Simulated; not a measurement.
System: rock-salt SrS. Method: HSE06 (plane waves, PAW).

Run with plane-wave cutoff 460 eV, 8×8×8 k mesh, Fermi–Dirac smearing 0.01 eV, scalar-relativistic PAW data made under PBE.

Computed at the level's own relaxed cell.

Q: What does this level give for the Γ–Γ gap, band gap and equilibrium volume per atom?

A: 
Γ–Γ gap: 4.66 eV
band gap: 3.46 eV (on the SCF k mesh)
equilibrium volume per atom: 27.48 Å³/atom

Measured, for comparison: equilibrium volume per atom 27.32 Å³/atom (temperature not stated, no zero-point or thermal correction; as tabulated in Roshan et al. (2021), arXiv:2110.13857). Computed (rounded) less measured: equilibrium volume per atom +0.6 %.

Spin–orbit coupling is not included.

The computed numbers hold no vibrational or temperature effects.

It cost around 10 core-minutes (rough) of CPU time.

The program is a first-principles code.
